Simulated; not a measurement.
# SiH₂ (singlet): the correlation ladder at scale of all distances = 1.730, cc-pVDZ, part 2 of 2

Gaussian basis; cc-pVDZ, core rule «outside noble gas», up to 5 orbitals frozen. Earlier steps stand in the parts before.

## (12) CASSCF and NEVPT2, 2 electrons in 2 orbitals

Contents of in.yaml:

```yaml
crystal:
  periodic: [false, false, false]
  atoms:
    - {symbol: Si, position_ang: [0.000000, -0.123655, 0.000000]}
    - {symbol: H, position_ang: [0.000000, 1.722781, -1.885721]}
    - {symbol: H, position_ang: [0.000000, 1.722781, 1.885721]}
basis:
  gaussian: {orbitals: cc-pVDZ}
correlation: {method: sc_nevpt2, electrons: outside_noble_gas, active_space: {window: {electrons: 2, orbitals: 2}}}
```

Started as:

```console
> dft run in.yaml --threads 1 --pin off --events-out ev --progress --plain --max-ram 2393MiB
```

The log of the run, cut to the lines that bear on the results:

```text
Functional definition: HF
  name "HF"
  cite "Fock, Z. Phys. 61, 126 (1930) doi:10.1007/BF01340294"
  parent pbe
[...]
273 factors; integrals over basis functions are off by at most 7.4e-4 eV
[...]
mean field -7885.72234890 eV, -289.7949511877 hartree, gradient 2.2e-6 eV, S^2 0.000000; 3 other end points of the search recorded, 0 dependent functions left out; unrestricted orbitals would lower it
reference -7885.72234890 eV, -289.7949511877 hartree; 8, 8 occupied and 20, 20 virtual orbitals, 273 factors
state -7887.13276177 eV, -289.8467829043 hartree
state -7887.13276177 eV, -289.8467829043 hartree; corrected -7889.28450463 eV, -289.9258579959 hartree
state -7886.19083126 eV, -289.8121675967 hartree
state -7886.19083126 eV, -289.8121675967 hartree; corrected -7888.64195316 eV, -289.9022446651 hartree
state -7887.13276177 eV, -289.8467829043 hartree; corrected -7889.28450463 eV, -289.9258579959 hartree
Total energy: -7889.28450463 eV, -289.9258579959 hartree
```

Run time: 0.39 s. Hardware: 1 thread of Arm Neoverse V1, shared host.

From the report: 4 determinants; active occupations 1.72, 0.28.

## (13) CASSCF and MRCISD+Q, 6 electrons in 6 orbitals

in.yaml, as its differences from that of step 12:

```diff
@@ -8,2 +8,2 @@
   gaussian: {orbitals: cc-pVDZ}
-correlation: {method: sc_nevpt2, electrons: outside_noble_gas, active_space: {window: {electrons: 2, orbitals: 2}}}
+correlation: {method: fic_mrcisd_q, electrons: outside_noble_gas, active_space: {window: {electrons: 6, orbitals: 6}, shells: [{species: H, l: s, shell: 1}, {species: Si, l: s, shell: 3}, {species: Si, l: p, shell: 3}]}}
```

Same command.

The log of the run, cut to the lines that bear on the results:

```text
Functional definition: HF
  name "HF"
  cite "Fock, Z. Phys. 61, 126 (1930) doi:10.1007/BF01340294"
  parent pbe
[...]
490 factors; integrals over basis functions are off by at most 1.2e-7 eV
[...]
mean field -7885.72234413 eV, -289.7949510121 hartree, gradient 3.3e-6 eV, S^2 0.000000; 3 other end points of the search recorded, 0 dependent functions left out; unrestricted orbitals would lower it
reference -7885.72234413 eV, -289.7949510121 hartree; 8, 8 occupied and 20, 20 virtual orbitals, 490 factors
state -7888.97513719 eV, -289.9144889525 hartree
contracted CI cycle   1: correlation 0.00000000 eV, 0.0000000000 hartree, residual 7.34e0 eV
contracted CI cycle   2: correlation -1.39587532 eV, -0.0512974719 hartree, residual 1.61e0 eV
contracted CI cycle   3: correlation -1.45757439 eV, -0.0535648710 hartree, residual 3.77e-1 eV
contracted CI cycle   4: correlation -1.46064020 eV, -0.0536775372 hartree, residual 8.80e-2 eV
contracted CI cycle   5: correlation -1.46080640 eV, -0.0536836451 hartree, residual 2.42e-2 eV
contracted CI cycle   6: correlation -1.46081895 eV, -0.0536841061 hartree, residual 5.74e-3 eV
contracted CI cycle   7: correlation -1.46081967 eV, -0.0536841326 hartree, residual 1.40e-3 eV
contracted CI cycle   8: correlation -1.46081971 eV, -0.0536841342 hartree, residual 3.91e-4 eV
state -7888.97513719 eV, -289.9144889525 hartree; corrected -7890.50207464 eV, -289.9706028687 hartree
Total energy: -7890.50207464 eV, -289.9706028687 hartree
Checks for a lower state left out: starts, orbital_swaps
```

Run time: 0.69 s. Hardware: 1 thread of Arm Neoverse V1, shared host.

From the report: 104 determinants; active occupations 1.95, 1.74, 1.74, 0.26, 0.26, 0.05.

## (14) CASSCF and NEVPT2, 6 electrons in 6 orbitals

Contents of in.yaml:

```yaml
crystal:
  periodic: [false, false, false]
  atoms:
    - {symbol: Si, position_ang: [0.000000, -0.123655, 0.000000]}
    - {symbol: H, position_ang: [0.000000, 1.722781, -1.885721]}
    - {symbol: H, position_ang: [0.000000, 1.722781, 1.885721]}
basis:
  gaussian: {orbitals: cc-pVDZ}
correlation: {method: sc_nevpt2, electrons: outside_noble_gas, active_space: {window: {electrons: 6, orbitals: 6}, shells: [{species: H, l: s, shell: 1}, {species: Si, l: s, shell: 3}, {species: Si, l: p, shell: 3}]}}
```

Launched as before.

The log of the run:

```text
Functional definition: HF
  name "HF"
  cite "Fock, Z. Phys. 61, 126 (1930) doi:10.1007/BF01340294"
  parent pbe
  exchange = exact_x
  correlation = 0
490 factors; integrals over basis functions are off by at most 1.2e-7 eV
mean field evaluation 1: about -7883.6033 eV, gradient 1.5e1 eV
mean field evaluation 2: about -7883.6044 eV, gradient 1.5e1 eV
mean field evaluation 4: about -7885.7075 eV, gradient 1.2e0 eV
mean field evaluation 8: about -7885.7223 eV, gradient 1.2e-3 eV
mean field evaluation 16: about -7879.6333 eV, gradient 4.0e-2 eV
mean field evaluation 32: about -7883.0673 eV, gradient 1.8e1 eV
mean field -7885.72234413 eV, -289.7949510121 hartree, gradient 3.3e-6 eV, S^2 0.000000; 3 other end points of the search recorded, 0 dependent functions left out; unrestricted orbitals would lower it
reference -7885.72234413 eV, -289.7949510121 hartree; 8, 8 occupied and 20, 20 virtual orbitals, 490 factors
state -7888.97513719 eV, -289.9144889525 hartree
state -7888.97513719 eV, -289.9144889525 hartree; corrected -7890.06568886 eV, -289.9545659868 hartree
Total energy: -7890.06568886 eV, -289.9545659868 hartree
Checks for a lower state left out: starts, orbital_swaps
```

Wall time 0.36 s (1 thread of Arm Neoverse V1, shared host).

From the report: 104 determinants; active occupations 1.95, 1.74, 1.74, 0.26, 0.26, 0.05.

## (15) Full CI

Contents of in.yaml:

```yaml
crystal:
  periodic: [false, false, false]
  atoms:
    - {symbol: Si, position_ang: [0.000000, -0.123655, 0.000000]}
    - {symbol: H, position_ang: [0.000000, 1.722781, -1.885721]}
    - {symbol: H, position_ang: [0.000000, 1.722781, 1.885721]}
basis:
  gaussian: {orbitals: cc-pVDZ}
correlation: {method: fci, electrons: outside_noble_gas}
```

Launched as before.

The log of the run, cut to the lines that bear on the results:

```text
Functional definition: HF
  name "HF"
  cite "Fock, Z. Phys. 61, 126 (1930) doi:10.1007/BF01340294"
  parent pbe
[...]
490 factors; integrals over basis functions are off by at most 1.2e-7 eV
[...]
mean field -7885.72234413 eV, -289.7949510121 hartree, gradient 3.3e-6 eV, S^2 0.000000; 3 other end points of the search recorded, 0 dependent functions left out; unrestricted orbitals would lower it
unrestricted determinant -7887.57857314 eV, -289.8631661702 hartree, S^2 1.5689
5 core orbitals not correlated: weight in the atoms' cores, before any rotation towards them, 1.000 or more for the frozen orbitals, at most 0.000 for the correlated occupied ones
reference -7885.72234413 eV, -289.7949510121 hartree; 3, 3 occupied and 20, 20 virtual orbitals, 490 factors
state -7890.50516135 eV, -289.9707163032 hartree
Total energy: -7890.50516135 eV, -289.9707163032 hartree
```

Run time: 3.6 s. Hardware: 1 thread of Arm Neoverse V1, shared host.

From the report: 786,897 determinants, symmetry A1.

## (16) Natural occupations

Natural occupations of the FCI state about the gap (report; correlated orbitals 1 to 10): 1.919, 1.717, 1.708, 0.275, 0.273, 0.047, 0.012, 0.010, 0.008, 0.007. The count of effectively unpaired electrons, Σ n²(2 − n)², is 0.97; a single determinant of this spin has 0.

## (17) All levels against the top one

The yardstick is full CI for this spin, exact in this basis with these frozen cores. Rows without a time come out of other runs: HF, MP2 and CCSD of CCSD(T), CCSDT of CCSDT(Q), CASSCF and MRCISD of the multireference runs.

Differences are taken before rounding.

| method | energy from the lowest RHF (kJ/mol) | from FCI (kJ/mol) | time |
| --- | --- | --- | --- |
| RHF | 0.0 | +461.5 |  |
| UHF | -179.1 | +282.4 |  |
| RMP2 | -284.8 | +176.7 |  |
| UMP2 | -318.6 | +142.9 |  |
| CISD | -385.3 | +76.1 | 0.45 s |
| RCCSD | -434.0 | +27.5 |  |
| UCCSD | -422.7 | +38.8 |  |
| RCCSD(T) | -457.9 | +3.5 | 0.69 s |
| UCCSD(T) | -437.5 | +24.0 | 6 s |
| BCCD(T) | -457.9 | +3.6 | 0.78 s |
| RCCSDT | -462.6 | -1.1 |  |
| UCCSDT | -455.3 | +6.2 |  |
| CISDTQ | -457.1 | +4.3 | 1.1 s |
| RCCSDT(Q) | -462.2 | -0.7 | 1.3 s |
| UCCSDT(Q) | -457.4 | +4.0 | 12 s |
| RCCSDTQ | -461.7 | -0.2 | 7.5 s |
| CASSCF pair | -136.1 | +325.4 |  |
| NEVPT2 pair | -343.7 | +117.8 | 0.39 s |
| CASSCF valence | -313.8 | +147.6 |  |
| NEVPT2 valence | -419.1 | +42.4 | 0.36 s |
| MRCISD valence | -454.8 | +6.7 |  |
| MRCISD+Q valence | -461.2 | +0.3 | 0.69 s |
| FCI | -461.5 | 0 | 3.6 s |

Among the levels timed on like hardware and quicker than the yardstick, those that no quicker one beats, quickest first: NEVPT2 valence (0.36 s, +42.4 kJ/mol); MRCISD+Q valence (0.69 s, +0.3 kJ/mol). Runs this short are mostly start-up, so their order is noise.

Not comparable, so not listed: CASSCF and MRCISD+Q, 2 electrons in 2 orbitals (they don't share determinant, frozen orbitals or solution with the rows shown, or repeat one).


## (18) What came out

What follows sums up all 2 parts.

```
                         quantity                                                                       value
         FCI below the RHF energy                                                                  -4.7828 eV
                    RMP2 from FCI                                                               +176.7 kJ/mol
                    UMP2 from FCI                                                               +142.9 kJ/mol
                   RCCSD from FCI                                                                +27.5 kJ/mol
                RCCSD(T) from FCI                                                                 +3.5 kJ/mol
                UCCSD(T) from FCI                                                                +24.0 kJ/mol
               RCCSDT(Q) from FCI                                                                 -0.7 kJ/mol
               UCCSDT(Q) from FCI                                                                 +4.0 kJ/mol
             NEVPT2 pair from FCI                                                               +117.8 kJ/mol
          NEVPT2 valence from FCI                                                                +42.4 kJ/mol
        MRCISD+Q valence from FCI                                                                 +0.3 kJ/mol
levels within 1 kcal/mol (43 meV)  RCCSD(T), BCCD(T), RCCSDT, RCCSDT(Q), UCCSDT(Q), RCCSDTQ, MRCISD+Q valence
                    T1 diagnostic                                                                       0.055
   effectively unpaired electrons                                                                        0.97
```

**Reading.** RCCSD(T) lands +3.5 kJ/mol from the yardstick (0.8 % of the correlation energy). CCSD(T) misses by +3.5 kJ/mol on the restricted determinant and by +24.0 kJ/mol on the unrestricted one; the two need not hold the same state or core. RCCSDT, RCCSDT(Q) fall below full CI, which methods that aren't variational can do. With 1.0 effectively unpaired electrons against 0 the state is strongly multireference. Coupled cluster on one determinant still stays close here. Of the multireference levels listed MRCISD+Q valence comes nearest in total energy (+0.3 kJ/mol), which doesn't show that its space is the better one. These misses are within one basis, not against nature.
